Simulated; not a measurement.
# SiCl (quartet): SPW92, PBE, r2SCAN, PBE0, B3LYP, wB97M-V, B2PLYP over vertical spin and charge gaps, cc-pVTZ, part 2 of 3

Gaussian basis; cc-pVTZ, all electrons in the functionals, frozen cores in the correlation of double hybrids and RPA. The steps go on from the part before.

### 17 PBE0, charge 1, triplet

in.yaml reads:

```yaml
crystal:
  periodic: [false, false, false]
  atoms:
    - {symbol: Si, position_ang: [0.000000, 0.000000, 0.000000]}
    - {symbol: Cl, position_ang: [0.000000, 0.000000, 2.057900]}
basis:
  gaussian: {orbitals: cc-pVTZ}
total_charge: 1
magnetization: {spin_polarized: true, initial_magnetization: 2}
hamiltonian: {xc: {name: PBE0}}
output: {orbitals: {seedname: orbitals}}
```

Started as:

```bash
> dft run in.yaml --threads 1 --pin off --events-out ev --progress --plain --max-ram 4096MiB --backend cpu
```

Standard output (excerpt; [...] marks lines left out):

```text
Functional definition: PBE0
  name "PBE0"
  cite "Adamo & Barone, J. Chem. Phys. 110, 6158 (1999) doi:10.1063/1.478522"
  cite "Perdew, Burke & Ernzerhof, Phys. Rev. Lett. 77, 3865 (1996) doi:10.1103/PhysRevLett.77.3865"
  parent pbe
[...]
583 factors; their error is unknown
[...]
mean field -20381.66412066 eV, -749.0123412460 hartree, gradient 1.4e-5 eV, S^2 2.006322; 2 other end points of the search recorded, 0 dependent functions left out
reference -20381.66414232 eV, -749.0123420423 hartree; 16, 14 occupied and 52, 54 virtual orbitals, 583 factors
Total energy: -20381.66414232 eV, -749.0123420423 hartree
```

Wall time 1.3 s (1 thread of AMD EPYC 7R13, shared host); peak memory 0.26 GiB.

From the report: ⟨S²⟩ of the determinant 2.006 (pure triplet: 2.00).

From charge 0, quartet: +8.177 eV.

Orbitals, density, ELF and potential are computed afterwards from the orbital file.

Frontier orbitals at PBE0/cc-pVTZ (alpha spin), with the share of their density that lies nearest to each atom:

```csv
orbital,energy (eV),lies on
HOMO,-12.74,Si1 86 %; Cl2 14 %
LUMO,-10.46,Si1 88 %; Cl2 12 %
```

ELF in a plane through or near 2 of the atoms.

Ten even steps from ' ' (0.00) to '@' (0.99):
```
                ....                                    
          ..::======--..                                
        ..==**%%%%%%**--..        ........              
        --##@@@@@@@@%%**::      ::--====--..            
      ..==%%@@@@@@@@@@##--..  ..--++++++==::..          
    ..::**%%@@@@@@@@@@%%==::::--**##%%####++::          
    ..::**%%@@@@@@@@%%##++====**%%%%@@@@%%**--..        
      ..++%%@@%%--::..::++****##%%%%%%@@%%##==..        
      ..--****--..--++..::######--::::==%%##++::        
      ..--++==..**##%%++..####**::%%==..**##++::        
        ::====..**####++  ####**::%%==..**##++::        
      ..--****--::==**::::######--..::--%%##++::        
      ..++##@@%%==--::::++****##%%##%%@@%%##==..        
    ..::**%%@@@@@@@@%%##++====**%%%%@@@@%%**--..        
    ..::**%%@@@@@@@@@@%%==::::--**##%%####++::          
      ..++%%@@@@@@@@@@##--..  ..--++++++==::..          
        --##@@@@@@@@%%**::      ::--====--..            
        ..==**%%%%%%**--..        ........              
          ..::======--..                                
                ....                                    
```
The map spans 7.3 Å across and 5.2 Å up, centred on the molecule. Atoms in the plane (x, y in Å): Si1 (-1.0, 0.0), Cl2 (1.0, 0.0).

On the surface of density 0.002 e/bohr³ the electrostatic potential runs from 4.96 V near Cl2 to 9.29 V near Si1.

The spin density lies nearest to Si1 81 %; Cl2 19 %.

### 18 PBE0, charge 1, quintet

Changes to in.yaml since step 17:

```diff
@@ -8,3 +8,3 @@
 total_charge: 1
-magnetization: {spin_polarized: true, initial_magnetization: 2}
+magnetization: {spin_polarized: true, initial_magnetization: 4}
 hamiltonian: {xc: {name: PBE0}}
```

Same command.

Standard output (excerpt; [...] marks lines left out):

```text
Functional definition: PBE0
  name "PBE0"
  cite "Adamo & Barone, J. Chem. Phys. 110, 6158 (1999) doi:10.1063/1.478522"
  cite "Perdew, Burke & Ernzerhof, Phys. Rev. Lett. 77, 3865 (1996) doi:10.1103/PhysRevLett.77.3865"
  parent pbe
[...]
583 factors; their error is unknown
[...]
mean field -20377.29281085 eV, -748.8516985736 hartree, gradient 1.4e-5 eV, S^2 6.004412; 0 other end points of the search recorded, 0 dependent functions left out
reference -20377.29283188 eV, -748.8516993464 hartree; 17, 13 occupied and 51, 55 virtual orbitals, 583 factors
Total energy: -20377.29283188 eV, -748.8516993464 hartree
```

It took 1.1 s on 1 thread of AMD EPYC 7R13, shared host; peak memory 0.26 GiB.

From the report: ⟨S²⟩ of the determinant 6.004 (pure quintet: 6.00).

From charge 0, quartet: +12.548 eV.

### 19 B3LYP, charge 0, quartet

in.yaml reads:

```yaml
crystal:
  periodic: [false, false, false]
  atoms:
    - {symbol: Si, position_ang: [0.000000, 0.000000, 0.000000]}
    - {symbol: Cl, position_ang: [0.000000, 0.000000, 2.057900]}
basis:
  gaussian: {orbitals: cc-pVTZ}
magnetization: {spin_polarized: true, initial_magnetization: 3}
hamiltonian: {xc: {name: B3LYP}}
```

Same command.

Standard output (excerpt; [...] marks lines left out):

```text
Functional definition: B3LYP
  name "B3LYP"
  cite "Stephens, Devlin, Chabalowski & Frisch, J. Phys. Chem. 98, 11623 (1994) doi:10.1021/j100096a001"
  cite "Becke, Phys. Rev. A 38, 3098 (1988) doi:10.1103/PhysRevA.38.3098"
  cite "Lee, Yang & Parr, Phys. Rev. B 37, 785 (1988) doi:10.1103/PhysRevB.37.785"
  cite "Vosko, Wilk & Nusair, Can. J. Phys. 58, 1200 (1980) doi:10.1139/p80-159"
[...]
572 factors; their error is unknown
[...]
mean field -20397.90520470 eV, -749.6091900758 hartree, gradient 3.2e-5 eV, S^2 3.752136; 0 other end points of the search recorded, 0 dependent functions left out
reference -20397.90538294 eV, -749.6091966263 hartree; 17, 14 occupied and 51, 54 virtual orbitals, 572 factors
Total energy: -20397.90538294 eV, -749.6091966263 hartree
```

Run time: 1 s. Hardware: 1 thread of AMD EPYC 7R13, shared host; peak memory 0.26 GiB.

From the report: ⟨S²⟩ of the determinant 3.752 (pure quartet: 3.75).

### 20 B3LYP, charge 0, doublet

Changes to in.yaml since step 19:

```diff
@@ -7,3 +7,3 @@
   gaussian: {orbitals: cc-pVTZ}
-magnetization: {spin_polarized: true, initial_magnetization: 3}
+magnetization: {spin_polarized: true, initial_magnetization: 1}
 hamiltonian: {xc: {name: B3LYP}}
```

The command is unchanged.

Standard output (excerpt; [...] marks lines left out):

```text
Functional definition: B3LYP
  name "B3LYP"
  cite "Stephens, Devlin, Chabalowski & Frisch, J. Phys. Chem. 98, 11623 (1994) doi:10.1021/j100096a001"
  cite "Becke, Phys. Rev. A 38, 3098 (1988) doi:10.1103/PhysRevA.38.3098"
  cite "Lee, Yang & Parr, Phys. Rev. B 37, 785 (1988) doi:10.1103/PhysRevB.37.785"
  cite "Vosko, Wilk & Nusair, Can. J. Phys. 58, 1200 (1980) doi:10.1139/p80-159"
[...]
572 factors; their error is unknown
[...]
mean field -20401.16167241 eV, -749.7288630570 hartree, gradient 1.5e-5 eV, S^2 0.755130; 1 other end points of the search recorded, 0 dependent functions left out
reference -20401.16185142 eV, -749.7288696354 hartree; 16, 15 occupied and 52, 53 virtual orbitals, 572 factors
Total energy: -20401.16185142 eV, -749.7288696354 hartree
```

Run time: 1.7 s. Hardware: 1 thread of AMD EPYC 7R13, shared host; peak memory 0.26 GiB.

From the report: ⟨S²⟩ of the determinant 0.755 (pure doublet: 0.75).

From charge 0, quartet: -3.256 eV.

### 21 B3LYP, charge 0, sextet

Changes to in.yaml since step 20:

```diff
@@ -7,3 +7,3 @@
   gaussian: {orbitals: cc-pVTZ}
-magnetization: {spin_polarized: true, initial_magnetization: 1}
+magnetization: {spin_polarized: true, initial_magnetization: 5}
 hamiltonian: {xc: {name: B3LYP}}
```

Same command.

Standard output (excerpt; [...] marks lines left out):

```text
Functional definition: B3LYP
  name "B3LYP"
  cite "Stephens, Devlin, Chabalowski & Frisch, J. Phys. Chem. 98, 11623 (1994) doi:10.1021/j100096a001"
  cite "Becke, Phys. Rev. A 38, 3098 (1988) doi:10.1103/PhysRevA.38.3098"
  cite "Lee, Yang & Parr, Phys. Rev. B 37, 785 (1988) doi:10.1103/PhysRevB.37.785"
  cite "Vosko, Wilk & Nusair, Can. J. Phys. 58, 1200 (1980) doi:10.1139/p80-159"
[...]
572 factors; their error is unknown
[...]
mean field -20390.09988196 eV, -749.3223497560 hartree, gradient 2.1e-5 eV, S^2 8.753389; 0 other end points of the search recorded, 0 dependent functions left out
reference -20390.10004805 eV, -749.3223558597 hartree; 18, 13 occupied and 50, 55 virtual orbitals, 572 factors
Total energy: -20390.10004805 eV, -749.3223558597 hartree
```

Run time: 1.1 s. Hardware: 1 thread of AMD EPYC 7R13, shared host; peak memory 0.26 GiB.

From the report: ⟨S²⟩ of the determinant 8.753 (pure sextet: 8.75).

From charge 0, quartet: +7.805 eV.

### 22 B3LYP, charge 1, triplet

Changes to in.yaml since step 21:

```diff
@@ -7,3 +7,4 @@
   gaussian: {orbitals: cc-pVTZ}
-magnetization: {spin_polarized: true, initial_magnetization: 5}
+total_charge: 1
+magnetization: {spin_polarized: true, initial_magnetization: 2}
 hamiltonian: {xc: {name: B3LYP}}
```

Launched as before.

Standard output (excerpt; [...] marks lines left out):

```text
Functional definition: B3LYP
  name "B3LYP"
  cite "Stephens, Devlin, Chabalowski & Frisch, J. Phys. Chem. 98, 11623 (1994) doi:10.1021/j100096a001"
  cite "Becke, Phys. Rev. A 38, 3098 (1988) doi:10.1103/PhysRevA.38.3098"
  cite "Lee, Yang & Parr, Phys. Rev. B 37, 785 (1988) doi:10.1103/PhysRevB.37.785"
  cite "Vosko, Wilk & Nusair, Can. J. Phys. 58, 1200 (1980) doi:10.1139/p80-159"
[...]
572 factors; their error is unknown
[...]
mean field -20389.92764871 eV, -749.3160203009 hartree, gradient 2.5e-5 eV, S^2 2.004902; 3 other end points of the search recorded, 0 dependent functions left out
reference -20389.92782767 eV, -749.3160268772 hartree; 16, 14 occupied and 52, 54 virtual orbitals, 572 factors
Total energy: -20389.92782767 eV, -749.3160268772 hartree
```

Run time: 2.1 s. Hardware: 1 thread of AMD EPYC 7R13, shared host; peak memory 0.26 GiB.

From the report: ⟨S²⟩ of the determinant 2.005 (pure triplet: 2.00).

From charge 0, quartet: +7.978 eV.

### 23 B3LYP, charge 1, quintet

Changes to in.yaml since step 22:

```diff
@@ -8,3 +8,3 @@
 total_charge: 1
-magnetization: {spin_polarized: true, initial_magnetization: 2}
+magnetization: {spin_polarized: true, initial_magnetization: 4}
 hamiltonian: {xc: {name: B3LYP}}
```

The command is unchanged.

Standard output (excerpt; [...] marks lines left out):

```text
Functional definition: B3LYP
  name "B3LYP"
  cite "Stephens, Devlin, Chabalowski & Frisch, J. Phys. Chem. 98, 11623 (1994) doi:10.1021/j100096a001"
  cite "Becke, Phys. Rev. A 38, 3098 (1988) doi:10.1103/PhysRevA.38.3098"
  cite "Lee, Yang & Parr, Phys. Rev. B 37, 785 (1988) doi:10.1103/PhysRevB.37.785"
  cite "Vosko, Wilk & Nusair, Can. J. Phys. 58, 1200 (1980) doi:10.1139/p80-159"
[...]
572 factors; their error is unknown
[...]
mean field -20385.28041945 eV, -749.1452377754 hartree, gradient 6.7e-5 eV, S^2 6.003574; 0 other end points of the search recorded, 0 dependent functions left out
reference -20385.28058776 eV, -749.1452439608 hartree; 17, 13 occupied and 51, 55 virtual orbitals, 572 factors
Total energy: -20385.28058776 eV, -749.1452439608 hartree
```

Run time: 1.1 s. Hardware: 1 thread of AMD EPYC 7R13, shared host; peak memory 0.26 GiB.

From the report: ⟨S²⟩ of the determinant 6.004 (pure quintet: 6.00).

From charge 0, quartet: +12.625 eV.

### 24 wB97M-V, charge 0, quartet

in.yaml reads:

```yaml
crystal:
  periodic: [false, false, false]
  atoms:
    - {symbol: Si, position_ang: [0.000000, 0.000000, 0.000000]}
    - {symbol: Cl, position_ang: [0.000000, 0.000000, 2.057900]}
basis:
  gaussian: {orbitals: cc-pVTZ}
magnetization: {spin_polarized: true, initial_magnetization: 3}
hamiltonian: {xc: {name: wB97M-V}}
output: {forces: true, orbitals: {seedname: orbitals}}
```

Launched as before.

Standard output:

```text
Functional definition: wB97M-V
  name "wB97M-V"
  cite "Mardirossian & Head-Gordon, J. Chem. Phys. 144, 214110 (2016) doi:10.1063/1.4952647"
  cite "Becke, J. Chem. Phys. 107, 8554 (1997) doi:10.1063/1.475007"
  cite "Vydrov & Van Voorhis, J. Chem. Phys. 133, 244103 (2010) doi:10.1063/1.3521275"
  # Of w^i u^j: cxij and so on, Table III.
  parameter omega = 0.3/bohr
  parameter cx = 0.15
  parameter cx01 = 1.007
  parameter cx10 = 0.259
  parameter css00 = 0.443
  parameter css04 = -1.437
  parameter css10 = -4.535
  parameter css20 = -3.390
  parameter css43 = 4.278
  parameter cos00 = 1.000
  parameter cos10 = 1.358
  parameter cos20 = 2.924
  parameter cos21 = -8.812
  parameter cos60 = -1.390
  parameter cos61 = 9.142
  parameter b = 6.0
  parameter c = 0.01
  gx(w, u) = 1 - cx + cx01*u + cx10*w
  gss(w, u) = css00 + css04*u^4 + css10*w + css20*w^2 + css43*w^4*u^3
  gos(w, u) = cos00 + cos10*w + (cos20 + cos21*u)*w^2 + (cos60 + cos61*u)*w^6
  exchange = spin_sum(e_x_unif_sr(omega)*gx(b97_w, b97_u_x)) + cx*exact_x_sr(omega) + exact_x_lr(omega)
  correlation = spin_sum(e_c_pw_mod_same_spin*gss(b97_w, b97_u_same))
      + integral(e_c_pw_mod_opposite_spin*gos(b97_w_opposite, b97_u_opposite)) + vv10(b, c)
560 factors; their error is unknown
91 factors; integrals over basis functions are off by at most 1.3e-4 eV
mean field evaluation 1: about -20395.2133 eV, gradient 4.9e0 eV
mean field evaluation 2: about -20395.5864 eV, gradient 1.9e0 eV
mean field evaluation 4: about -20395.7052 eV, gradient 5.0e-1 eV
mean field evaluation 8: about -20395.7711 eV, gradient 2.5e-2 eV
mean field evaluation 16: about -20395.7711 eV, gradient 3.0e-5 eV
mean field -20395.77107076 eV, -749.5307621003 hartree, gradient 3.0e-5 eV, S^2 3.751644; 0 other end points of the search recorded, 0 dependent functions left out
the calculation of the forces begins
reference -20395.77109747 eV, -749.5307630818 hartree; 17, 14 occupied and 51, 54 virtual orbitals, 560 factors
Total energy: -20395.77109747 eV, -749.5307630818 hartree
Atom 0 at     0.000000     0.000000     0.000000 Å, force    -0.000000     0.000000    -0.316999 eV/Å
Atom 1 at     0.000000     0.000000     2.057900 Å, force     0.000000    -0.000000     0.316999 eV/Å
Dipole moment:     0.000000     0.000000    -0.164735 e Å
```

Run time: 4.4 s. Hardware: 1 thread of AMD EPYC 7R13, shared host; peak memory 0.26 GiB.

From the report: ⟨S²⟩ of the determinant 3.752 (pure quartet: 3.75).

### 25 wB97M-V, charge 0, doublet

Changes to in.yaml since step 24:

```diff
@@ -7,3 +7,3 @@
   gaussian: {orbitals: cc-pVTZ}
-magnetization: {spin_polarized: true, initial_magnetization: 3}
+magnetization: {spin_polarized: true, initial_magnetization: 1}
 hamiltonian: {xc: {name: wB97M-V}}
```

Launched as before.

Standard output:

```text
Functional definition: wB97M-V
  name "wB97M-V"
  cite "Mardirossian & Head-Gordon, J. Chem. Phys. 144, 214110 (2016) doi:10.1063/1.4952647"
  cite "Becke, J. Chem. Phys. 107, 8554 (1997) doi:10.1063/1.475007"
  cite "Vydrov & Van Voorhis, J. Chem. Phys. 133, 244103 (2010) doi:10.1063/1.3521275"
  # Of w^i u^j: cxij and so on, Table III.
  parameter omega = 0.3/bohr
  parameter cx = 0.15
  parameter cx01 = 1.007
  parameter cx10 = 0.259
  parameter css00 = 0.443
  parameter css04 = -1.437
  parameter css10 = -4.535
  parameter css20 = -3.390
  parameter css43 = 4.278
  parameter cos00 = 1.000
  parameter cos10 = 1.358
  parameter cos20 = 2.924
  parameter cos21 = -8.812
  parameter cos60 = -1.390
  parameter cos61 = 9.142
  parameter b = 6.0
  parameter c = 0.01
  gx(w, u) = 1 - cx + cx01*u + cx10*w
  gss(w, u) = css00 + css04*u^4 + css10*w + css20*w^2 + css43*w^4*u^3
  gos(w, u) = cos00 + cos10*w + (cos20 + cos21*u)*w^2 + (cos60 + cos61*u)*w^6
  exchange = spin_sum(e_x_unif_sr(omega)*gx(b97_w, b97_u_x)) + cx*exact_x_sr(omega) + exact_x_lr(omega)
  correlation = spin_sum(e_c_pw_mod_same_spin*gss(b97_w, b97_u_same))
      + integral(e_c_pw_mod_opposite_spin*gos(b97_w_opposite, b97_u_opposite)) + vv10(b, c)
560 factors; their error is unknown
91 factors; integrals over basis functions are off by at most 1.3e-4 eV
mean field evaluation 1: about -20398.7073 eV, gradient 7.7e0 eV
mean field evaluation 2: about -20398.9144 eV, gradient 6.5e0 eV
mean field evaluation 4: about -20399.1163 eV, gradient 1.9e-1 eV
mean field evaluation 8: about -20399.1721 eV, gradient 8.6e-3 eV
mean field evaluation 16: about -20399.1721 eV, gradient 5.1e-5 eV
mean field -20399.17213631 eV, -749.6557489539 hartree, gradient 5.1e-5 eV, S^2 0.751846; 0 other end points of the search recorded, 0 dependent functions left out
the calculation of the forces begins
reference -20399.17216437 eV, -749.6557499849 hartree; 16, 15 occupied and 52, 53 virtual orbitals, 560 factors
Total energy: -20399.17216437 eV, -749.6557499849 hartree
Atom 0 at     0.000000     0.000000     0.000000 Å, force    -0.000000     0.000000    -0.370122 eV/Å
Atom 1 at     0.000000     0.000000     2.057900 Å, force     0.000000    -0.000000     0.370122 eV/Å
Dipole moment:     0.000000     0.000000    -0.187985 e Å
```

Wall time 4 s (1 thread of AMD EPYC 7R13, shared host); peak memory 0.26 GiB.

From the report: ⟨S²⟩ of the determinant 0.752 (pure doublet: 0.75).

From charge 0, quartet: -3.401 eV.

### 26 wB97M-V, charge 0, sextet

in.yaml reads:

```yaml
crystal:
  periodic: [false, false, false]
  atoms:
    - {symbol: Si, position_ang: [0.000000, 0.000000, 0.000000]}
    - {symbol: Cl, position_ang: [0.000000, 0.000000, 2.057900]}
basis:
  gaussian: {orbitals: cc-pVTZ}
magnetization: {spin_polarized: true, initial_magnetization: 5}
hamiltonian: {xc: {name: wB97M-V}}
output: {orbitals: {seedname: orbitals}}
```

Same command.

Standard output (excerpt; [...] marks lines left out):

```text
Functional definition: wB97M-V
  name "wB97M-V"
  cite "Mardirossian & Head-Gordon, J. Chem. Phys. 144, 214110 (2016) doi:10.1063/1.4952647"
  cite "Becke, J. Chem. Phys. 107, 8554 (1997) doi:10.1063/1.475007"
  cite "Vydrov & Van Voorhis, J. Chem. Phys. 133, 244103 (2010) doi:10.1063/1.3521275"
  # Of w^i u^j: cxij and so on, Table III.
[...]
  gx(w, u) = 1 - cx + cx01*u + cx10*w
[...]
      + integral(e_c_pw_mod_opposite_spin*gos(b97_w_opposite, b97_u_opposite)) + vv10(b, c)
560 factors; their error is unknown
91 factors; integrals over basis functions are off by at most 1.3e-4 eV
[...]
mean field -20387.87124480 eV, -749.2404488508 hartree, gradient 6.4e-5 eV, S^2 8.752278; 0 other end points of the search recorded, 0 dependent functions left out
reference -20387.87127051 eV, -749.2404497957 hartree; 18, 13 occupied and 50, 55 virtual orbitals, 560 factors
Total energy: -20387.87127051 eV, -749.2404497957 hartree
```

Run time: 3.6 s. Hardware: 1 thread of AMD EPYC 7R13, shared host; peak memory 0.26 GiB.

From the report: ⟨S²⟩ of the determinant 8.752 (pure sextet: 8.75).

From charge 0, quartet: +7.900 eV.

### 27 wB97M-V, charge 1, triplet

Changes to in.yaml since step 26:

```diff
@@ -7,3 +7,4 @@
   gaussian: {orbitals: cc-pVTZ}
-magnetization: {spin_polarized: true, initial_magnetization: 5}
+total_charge: 1
+magnetization: {spin_polarized: true, initial_magnetization: 2}
 hamiltonian: {xc: {name: wB97M-V}}
```

Launched as before.

Standard output (excerpt; [...] marks lines left out):

```text
Functional definition: wB97M-V
  name "wB97M-V"
  cite "Mardirossian & Head-Gordon, J. Chem. Phys. 144, 214110 (2016) doi:10.1063/1.4952647"
  cite "Becke, J. Chem. Phys. 107, 8554 (1997) doi:10.1063/1.475007"
  cite "Vydrov & Van Voorhis, J. Chem. Phys. 133, 244103 (2010) doi:10.1063/1.3521275"
  # Of w^i u^j: cxij and so on, Table III.
[...]
  gx(w, u) = 1 - cx + cx01*u + cx10*w
[...]
      + integral(e_c_pw_mod_opposite_spin*gos(b97_w_opposite, b97_u_opposite)) + vv10(b, c)
560 factors; their error is unknown
91 factors; integrals over basis functions are off by at most 1.3e-4 eV
[...]
mean field -20387.91498522 eV, -749.2420562816 hartree, gradient 2.5e-5 eV, S^2 2.004940; 2 other end points of the search recorded, 0 dependent functions left out
reference -20387.91501465 eV, -749.2420573632 hartree; 16, 14 occupied and 52, 54 virtual orbitals, 560 factors
Total energy: -20387.91501465 eV, -749.2420573632 hartree
```

Wall time 6 s (1 thread of AMD EPYC 7R13, shared host); peak memory 0.26 GiB.

From the report: ⟨S²⟩ of the determinant 2.005 (pure triplet: 2.00).

From charge 0, quartet: +7.856 eV.

### 28 wB97M-V, charge 1, quintet

Changes to in.yaml since step 27:

```diff
@@ -8,3 +8,3 @@
 total_charge: 1
-magnetization: {spin_polarized: true, initial_magnetization: 2}
+magnetization: {spin_polarized: true, initial_magnetization: 4}
 hamiltonian: {xc: {name: wB97M-V}}
```

Launched as before.

Standard output (excerpt; [...] marks lines left out):

```text
Functional definition: wB97M-V
  name "wB97M-V"
  cite "Mardirossian & Head-Gordon, J. Chem. Phys. 144, 214110 (2016) doi:10.1063/1.4952647"
  cite "Becke, J. Chem. Phys. 107, 8554 (1997) doi:10.1063/1.475007"
  cite "Vydrov & Van Voorhis, J. Chem. Phys. 133, 244103 (2010) doi:10.1063/1.3521275"
  # Of w^i u^j: cxij and so on, Table III.
[...]
  gx(w, u) = 1 - cx + cx01*u + cx10*w
[...]
      + integral(e_c_pw_mod_opposite_spin*gos(b97_w_opposite, b97_u_opposite)) + vv10(b, c)
560 factors; their error is unknown
91 factors; integrals over basis functions are off by at most 1.3e-4 eV
[...]
mean field -20383.19619947 eV, -749.0686441038 hartree, gradient 2.1e-5 eV, S^2 6.002242; 0 other end points of the search recorded, 0 dependent functions left out
reference -20383.19622704 eV, -749.0686451171 hartree; 17, 13 occupied and 51, 55 virtual orbitals, 560 factors
Total energy: -20383.19622704 eV, -749.0686451171 hartree
```

Run time: 4 s. Hardware: 1 thread of AMD EPYC 7R13, shared host; peak memory 0.26 GiB.

From the report: ⟨S²⟩ of the determinant 6.002 (pure quintet: 6.00).

From charge 0, quartet: +12.575 eV.

### 29 B2PLYP, charge 0, quartet

in.yaml reads:

```yaml
crystal:
  periodic: [false, false, false]
  atoms:
    - {symbol: Si, position_ang: [0.000000, 0.000000, 0.000000]}
    - {symbol: Cl, position_ang: [0.000000, 0.000000, 2.057900]}
basis:
  gaussian: {orbitals: cc-pVTZ}
magnetization: {spin_polarized: true, initial_magnetization: 3}
hamiltonian: {xc: {name: B2PLYP}}
correlation: {electrons: outside_noble_gas}
```

Same command.

Standard output (excerpt; [...] marks lines left out):

```text
Functional definition: B2PLYP
  name "B2PLYP"
  cite "Grimme, J. Chem. Phys. 124, 034108 (2006) doi:10.1063/1.2148954"
  cite "Becke, Phys. Rev. A 38, 3098 (1988) doi:10.1103/PhysRevA.38.3098"
  cite "Lee, Yang & Parr, Phys. Rev. B 37, 785 (1988) doi:10.1103/PhysRevB.37.785"
[...]
409 factors; integrals over basis functions are off by at most 9.2e-4 eV
[...]
mean field -20388.14595550 eV, -749.2505442830 hartree, gradient 4.3e-6 eV, S^2 3.753701; 0 other end points of the search recorded, 0 dependent functions left out
10 core orbitals not correlated: weight in the atoms' cores, before any rotation towards them, 1.000 or more for the frozen orbitals, at most 0.000 for the correlated occupied ones
reference -20388.14606864 eV, -749.2505484407 hartree; 7, 4 occupied and 51, 54 virtual orbitals, 409 factors
second order -7.95807202 eV of doubles, -0.00000000 eV of singles
Total energy: -20390.29474808 eV, -749.3295109538 hartree
```

Run time: 1.7 s. Hardware: 1 thread of AMD EPYC 7R13, shared host; peak memory 0.26 GiB.

From the report: ⟨S²⟩ of the determinant 3.754 (pure quartet: 3.75).

(Part 2 of 3 ends here.)
